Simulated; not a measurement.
A calculation on 1T (CdI2-type) HfSe2 returned lattice constant a 3.770 Å, lattice parameter c 6.838 Å, formation enthalpy -1.538 eV/atom.

For reference: lattice constant a 3.748 Å (measured, temperature not stated, no zero-point or thermal correction; as tabulated in Björkman (2014), arXiv:1406.2436); lattice parameter c 6.153 Å (measured, temperature not stated, zero-point anharmonic expansion removed (computed with revB86b-DF2); no thermal correction; as tabulated in Björkman (2014), arXiv:1406.2436).

**Question.** Which level of theory produced these numbers?
(A) HSE06
(B) PBE
(C) LDA
(D) r²SCAN

**Answer.** A, HSE06

The others give: PBE 3.773 Å, 7.023 Å, -1.341 eV/atom; LDA 3.666 Å, 5.994 Å, -1.322 eV/atom; r²SCAN 3.773 Å, 6.459 Å, -1.554 eV/atom.

Unless a cell is named, each level is at its own relaxed cell (HSE06 28.06, LDA 23.26, PBE 28.86, r²SCAN 26.54 Å³/atom).

Caveats: LDA has no dispersion term either, though it tends to give short spacings of layers, chains or molecules (LDA); an element that serves as reference has a cell well above its measured volume (PBE, r²SCAN); for a layered or molecular solid the relaxed cell lies over 5 % above the published volume, where the minimum can be shallow (PBE, r²SCAN, HSE06); the cell comes from a level without a dispersion term, which matters for the spacing of layers, chains or molecules (PBE, r²SCAN, HSE06). The program's density-functional and Hartree–Fock values are scalar-relativistic unless marked +SOC, with PAW data made under PBE.
